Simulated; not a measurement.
Results of r²SCAN (PAW) for rock-salt BaO.

Run with plane-wave cutoff 560 eV, 10×10×10 k mesh, Fermi–Dirac smearing 0.01 eV, scalar-relativistic PAW data made under PBE.

Equation-of-state points:

```tsv
V (Å³/atom)	E − E_lowest (meV/atom)	P (GPa)
20.022	20.33	5.40
20.447	8.69	3.39
20.873	2.09	1.60
21.299	0.00	0.00
21.725	1.94	-1.43
22.151	7.49	-2.72
22.577	16.28	-3.87
```

Question: Estimate the bulk modulus from the pressures at 20.873 and 21.725 Å³/atom, and compare it with a fit to all energies.

Answer: B = −V dP/dV. Between V = 20.873 and 21.725 Å³/atom, dP/dV = (-1.43 − (1.60))/(21.725 − 20.873) = -3.56 GPa per Å³/atom; at the midpoint 21.299 Å³/atom this gives B ≈ 75.7 GPa. The third-order Birch–Murnaghan fit gives V0 = 21.300 Å³/atom, B0 = 75.8 GPa, B′ = 4.5, which lies within 1 % of that estimate.

Measured, for comparison: bulk modulus 74.1 GPa, equilibrium volume per atom 21.25 Å³/atom (300 K, no zero-point or thermal correction; as tabulated in Santana et al. (2016), arXiv:1608.06321). Computed (rounded) less measured: bulk modulus +2 %, equilibrium volume per atom +0.2 %. A static lattice is as a rule a little smaller and stiffer than an uncorrected measurement, which can account for part of this.

Spin–orbit coupling is not included.

Static lattice: no zero-point or thermal effects.

The program is a quantum-chemistry and plane-wave code.
